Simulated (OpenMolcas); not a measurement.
# HF/3-21G run of P2 (diphosphorus)

Wanted: an optimisation with harmonic vibrations of P2 (diphosphorus). 

The results are computed with OpenMolcas 26.06.

**The experiment to reproduce.**

Huber and Herzberg, Constants of Diatomic Molecules quotes, for the gas: harmonic wavenumber 780.77 cm⁻¹.

The results are compared with them further down.

### 1 The molecule

The species is P2 (2 atoms), meant as a singlet with charge 0. SMILES: `P#P`. Geometry: the measured bond length. The run starts from this shape.

Bond lengths: P1–P2 1.893 Å.

### 2 An optimisation with harmonic vibrations at HF/3-21G

Input file run.input:

```
>>> EXPORT MOLCAS_PRINT=2

&gateway
  baslib
  $CurrDir
  coord
  2
  bohr
  P      0.00000000     0.00000000     0.00000000
  P      0.00000000     0.00000000     3.57800744
  basis
  3-21G
  group
  NoSym
>>> EXPORT MOLCAS_MAXITER=50
>>> Do While

&seward

&scf
  prorbitals
  0

&slapaf
>>> EndDo
>>> COPY $Project.Opt.xyz $CurrDir/final.xyz
>>> COPY $Project.slapaf.h5 $CurrDir/final.slapaf.h5

&mckinley

&mclr
  thermochemistry
  2
  1.0
  298.15
  End of PT
```

The basis set 3-21G is read from a file made from the Basis Set Exchange's data (not shown).

Launch:

```bash
export MOLCAS_MEM=1860
pymolcas run.input > run.log
```

Log:

```text
--- Start Module: gateway ---

                                              &GATEWAY

                       available to each process: 1.9 GB of memory, 1 thread

 Basis Set     1 Label: P.3-21G
 Basis set is read from library:.
 basistype.tbl is not found

++    Symmetry information:
      ---------------------

                    Character Table for C1

                             E
                    a        1  x, y, xy, Rz, z, xz, Ry, yz, Rx, I
--

++    Basis set information:
      ----------------------

      Basis set label: P.3-21G.........

      Electronic valence basis set:
      ------------------
      Associated Effective Charge  15.000000 au
      Associated Actual Charge     15.000000 au
      Nuclear Model: Point charge

      Shell  nPrim  nBasis  Cartesian Spherical Contaminant
         s       9       4        X
         p       6       3        X
--

++    Molecular structure info:
      -------------------------

                    ************************************************
                    **** Cartesian Coordinates / bohr, angstrom ****
                    ************************************************

     Center  Label                x              y              z                     x              y              z
        1      P1               0.000000       0.000000       0.000000              0.000000       0.000000       0.000000
        2      P2               0.000000       0.000000       3.578007              0.000000       0.000000       1.893400
--

            Nuclear Potential Energy             62.88416214 au

--- Stop Module: gateway /rc=_RC_ALL_IS_WELL_ ---

>>> EXPORT MOLCAS_MAXITER = 50

--- Start Module: seward ---

                                              &SEWARD

                       available to each process: 1.9 GB of memory, 1 thread

               SEWARD will generate:
                  Multipole Moment integrals up to order  2
                  Kinetic Energy integrals
                  Nuclear Attraction integrals (point charge)
                  One-Electron Hamiltonian integrals
                  Velocity integrals
                  Orbital angular momentum around (  0.0000   0.0000   1.7890 )
                  Velocity quadrupole around (  0.0000   0.0000   1.7890 )
                  Two-Electron Repulsion integrals

                   Integrals are discarded if absolute value <: 1.00E-14
                   Integral cutoff threshold is set to       <: 1.00E-16

            Nuclear Potential Energy             62.88416214 au

      Basis set specifications :
      Symmetry species         a
      Basis functions           26

--- Stop Module: seward /rc=_RC_ALL_IS_WELL_ ---

--- Start Module: scf ---

                                                &SCF

                       available to each process: 1.9 GB of memory, 1 thread

++    Input section:
      --------------

      Header of the integral files:

      Cartesian coordinates in angstrom:
      -----------------------------------------------------
      No.  Label        X            Y            Z
      -----------------------------------------------------
       1   P1         0.00000000   0.00000000   0.00000000
       2   P2         0.00000000   0.00000000   1.89340000
      -----------------------------------------------------
      Nuclear repulsion energy =   62.88416214
--

++    Orbital specifications:
      -----------------------

      Symmetry species               1
                                     a
      Frozen orbitals                0
      Occupied orbitals             15
      Secondary orbitals            11
      Deleted orbitals               0
      Total number of orbitals      26
      Number of basis functions     26
--

      Molecular charge                           0.000

++    Optimization specifications:
      ----------------------------

      SCF Algorithm: Conventional
      Minimized density differences are used
      Number of density matrices in core                 5
      Maximum number of NDDO SCF iterations            400
      Maximum number of HF SCF iterations              400
      Threshold for SCF energy change             1.00E-09
      Threshold for density matrix                1.00E-04
      Threshold for Fock matrix                   1.50E-04
      Threshold for linear dependence             1.00E-09
      Threshold at which DIIS is turned on        1.50E-01
      Maximum depth in the DIIS procedure                5
      Maximum depth in the BFGS Hessian update          30
      Threshold at which QNR/C2DIIS is turned on  7.50E-02
      Threshold for Norm(delta) (QNR/C2DIIS)      1.00E-03
      All orbitals punched on: SCFORB
--

      Input vectors read from INPORB
      Orbital file label: *Guess orbitals

++ Convergence information
                                   SCF        iterations: Energy and convergence statistics

[... 14 lines left out ...]
 *                                             SCF/KS-DFT Program, Final results                                             *
[... 37 lines left out ...]
      Dipole Moment (debye):
[... 73 lines left out ...]
 Convergence criterion on gradient/para.<=: 3.0E-04
[... 1 line left out ...]
 Convergence criterion on energy change <=: 0.0E+00
[... 34 lines left out ...]
Iter      Energy       Change     Norm      Max    Element    Max     Element     Final Energy Update Update   Index
[... 11 lines left out ...]
 Convergence not reached yet!
[... 68 lines left out ...]
       +  Value      Threshold Converged? +  Value      Threshold Converged? +
[... 54 lines left out ...]
Iter      Energy       Change     Norm      Max    Element    Max     Element     Final Energy Update Update   Index
[... 13 lines left out ...]
 Geometry is converged in   3 iterations to a Minimum Structure
[... 10 lines left out ...]
  NOTE: on convergence the final predicted structure will be printed here.
[... 10 lines left out ...]
 * Nuclear coordinates of the final structure / angstrom *
[... 102 lines left out ...]
++ Convergence information
[... 7 lines left out ...]
       Convergence after   2 Iterations
[... 4 lines left out ...]
 *                                                       Final Results                                                       *
[... 53 lines left out ...]
>>> COPY run.Opt.xyz final.xyz
[... 31 lines left out ...]
     SCF energy =                  -677.9772064050
[... 38 lines left out ...]
      Perturbation no:    1 converged in    4 steps.
[... 15 lines left out ...]
      Perturbation no:    3 converged in    4 steps.
[... 15 lines left out ...]
      Perturbation no:    5 converged in    4 steps.
[... 14 lines left out ...]
      Perturbation no:    7 converged in    3 steps.
[... 15 lines left out ...]
      Perturbation no:    9 converged in    5 steps.
[... 126 lines left out ...]
 Thermal contributions to INTERNAL ENERGY:
[... 55 lines left out ...]
 Thermal contributions to INTERNAL ENERGY:
[... 55 lines left out ...]
 Thermal contributions to INTERNAL ENERGY:
[... 86 lines left out ...]
     SCF energy =                  -677.9772064050
[... 38 lines left out ...]
      Perturbation no:    1 converged in    4 steps.
[... 15 lines left out ...]
      Perturbation no:    3 converged in    4 steps.
[... 1 line left out ...]
 Process perturbation number                     4
        Iteration         Delta     Res(kappa) Res(CI)
            1          0.0168621   0.2255728   0.0000000   0.0000000   0.0151401
            2          0.0000227   0.0143546   0.0000000   0.0000000   0.0000204
            3          0.0000001   0.0005959   0.0000000   0.0000000   0.0000001
            4          0.0000000   0.0001261   0.0000000   0.0000000   0.0000000
      Perturbation no:    4 converged in    4 steps.

 Process perturbation number                     5
        Iteration         Delta     Res(kappa) Res(CI)
            1          0.0168621   0.2255728   0.0000000   0.0000000   0.0151401
            2          0.0000227   0.0143546   0.0000000   0.0000000   0.0000204
            3          0.0000001   0.0005959   0.0000000   0.0000000   0.0000001
            4          0.0000000   0.0001261   0.0000000   0.0000000   0.0000000
      Perturbation no:    5 converged in    4 steps.

 Process perturbation number                     6
        Iteration         Delta     Res(kappa) Res(CI)
            1          0.0083796   0.5057024   0.0000000   0.0000000   0.0372970
            2          0.0000519   0.0413640   0.0000000   0.0000000   0.0002309
            3          0.0000002   0.0031528   0.0000000   0.0000000   0.0000011
            4          0.0000000   0.0002386   0.0000000   0.0000000   0.0000000
      Perturbation no:    6 converged in    4 steps.

 Process perturbation number                     7
        Iteration         Delta     Res(kappa) Res(CI)
            1          0.0046428   0.6584961   0.0000000   0.0000000   0.0857478
            2          0.0000082   0.0219727   0.0000000   0.0000000   0.0001520
            3          0.0000000   0.0014518   0.0000000   0.0000000   0.0000003
      Perturbation no:    7 converged in    3 steps.

 Process perturbation number                     8
        Iteration         Delta     Res(kappa) Res(CI)
            1          0.0046428   0.6584961   0.0000000   0.0000000   0.0857478
            2          0.0000082   0.0219727   0.0000000   0.0000000   0.0001520
            3          0.0000000   0.0014518   0.0000000   0.0000000   0.0000003
      Perturbation no:    8 converged in    3 steps.

 Process perturbation number                     9
        Iteration         Delta     Res(kappa) Res(CI)
            1          0.0833736   6.3274708   0.0000000   0.0000000  10.1229973
            2          0.0019225   1.1007953   0.0000000   0.0000000   0.2334192
            3          0.0001137   0.2524058   0.0000000   0.0000000   0.0138038
            4          0.0000024   0.0597870   0.0000000   0.0000000   0.0002921
            5          0.0000000   0.0015472   0.0000000   0.0000000   0.0000002
      Perturbation no:    9 converged in    5 steps.

      ************************************
      * Harmonic frequencies in cm-1     *
      * Intensities in km/mole           *
      * No correction due to curvilinear *
      * representations has been done    *
      ************************************

    Symmetry a
   ==============

                        1         2         3         4         5         6

     Frequency:        i0.49     i0.49     i0.00      0.00      0.00    800.79

     Intensity:    3.737E-26 4.312E-26 1.133E-26 1.132E-26 2.061E-26 3.376E-24
[... 7 lines of this table left out ...]
     P2         z    0.00000  -0.00000  -0.00000   0.00000   0.70711  -0.70711

++ Principal components of the normal modes
   ----------------------------------------

   (Only contributions larger than 0.50 times the maximum are printed)

      Mode      1
        Frequency:           i0.49 cm-1
      ---------------------------------
        Rzx                     -1.0000
      ---------------------------------

      Mode      2
        Frequency:           i0.49 cm-1
      ---------------------------------
        Ryz                      1.0000
      ---------------------------------

      Mode      3
        Frequency:           i0.00 cm-1
      ---------------------------------
        Tx                      -1.0000
      ---------------------------------

      Mode      4
        Frequency:            0.00 cm-1
      ---------------------------------
        Ty                      -1.0000
      ---------------------------------

      Mode      5
        Frequency:            0.00 cm-1
      ---------------------------------
        Tz                       1.0000
      ---------------------------------

      Mode      6
        Frequency:          800.79 cm-1
      ---------------------------------
        Bond P2 P1              -1.0000
      ---------------------------------
--

++ Thermochemistry

 *********************
 *                   *
 *  THERMOCHEMISTRY  *
 *                   *
 *********************

 Mass-centered Coordinates (angstrom):
 ********************************************************
 Label        X           Y           Z          Mass
 --------------------------------------------------------
 P1         0.000000    0.000000   -0.964667     30.97376
 P2         0.000000    0.000000    0.964667     30.97376
 --------------------------------------------------------
 Molecular mass:   61.947524
 Rotational Constants (cm-1):    0.2924    0.2924
 Rotational Constants (GHz) :    8.7667    8.7667
 Rotational temperatures (K):    0.4207    0.4207
 Rotational Symmetry factor:  2
 Vibrational temperature (K):
   1152.16
 Number of trans. and rot. degrees of freedom:  5
 ZPVE                 1.145 kcal/mol      0.001824 au.
 ZPVE corrected energy                 -677.975382 au.

 *****************************************************
 Temperature =   298.15 kelvin, Pressure =   1.00 atm
 -----------------------------------------------------
 Molecular Partition Function and Molar Entropy:
                        q/V (M**-3)    S(kcal/mol*K)
 Electronic            1.000000E+00        0.000
 Translational         1.491724E+28       38.291
 Rotational            3.543186E+02       13.652
 Vibrational           1.479354E-01        0.207
 TOTAL                 7.819061E+29       52.150

 Thermal contributions to INTERNAL ENERGY:
 Electronic           0.000 kcal/mol      0.000000 au.
 Translational        0.889 kcal/mol      0.001416 au.
 Rotational           0.592 kcal/mol      0.000944 au.
 Vibrational          1.194 kcal/mol      0.001903 au.
 TOTAL                2.675 kcal/mol      0.004263 au.

 Thermal contributions to
 ENTHALPY             3.268 kcal/mol      0.005207 au.
 GIBBS FREE ENERGY  -12.281 kcal/mol     -0.019571 au.

 Sum of energy and thermal contributions
 INTERNAL ENERGY                       -677.972943 au.
 ENTHALPY                              -677.971999 au.
 GIBBS FREE ENERGY                     -677.996777 au.
 -----------------------------------------------------
--

 ************************************
 *       Polarizabilities           *
 ************************************

       16.6643996695879082
       -0.0000000000000009     16.6643996695878798
        0.0000000000000085     -0.0000000000000062     67.6043734799376068

++    Isotopic shifts:
      ----------------

 ****************************************
 * Isotope shifted frequencies in cm-1  *
 ****************************************

  Single substitutions:
  -----------------------

  Full substitutions:
  -----------------------

--

      The response parameters are written to the file RESP.
--- Stop Module: mclr /rc=_RC_ALL_IS_WELL_ ---

.##################.
.# Happy landing! #.
.##################.

    Timing: Wall=8.22 User=6.32 System=1.61
```

Run time: 8.7 s. Hardware: 1 thread of Intel Xeon Platinum 8259CL at 2.50GHz (Skylake/Cascade Lake), shared host; peak memory 0.38 GiB.

### 3 Results

Level: HF/3-21G.

| quantity | value |
| --- | --- |
| total energy | -677.97721 Eh |
| dipole moment | 0.00 D |
| HOMO energy | -10.34 eV |
| LUMO energy | 0.19 eV |
| HOMO–LUMO gap | 10.53 eV |
| harmonic wavenumber | 801 cm⁻¹ |
| zero-point energy | 4.8 kJ/mol |
| ideal-gas entropy at 298.15 K and 1 atm (symmetry number 2 as used) | 52.1 cal/(mol K) |

**Reading.** At the final geometry: Bond lengths: P1–P2 1.929 Å. The one mode is real, so the shape is a minimum at this level. Experiment gives 781 cm⁻¹ for the harmonic wavenumber (Huber and Herzberg, Constants of Diatomic Molecules), so the computed value is 20 cm⁻¹ (2.6 %) too high.
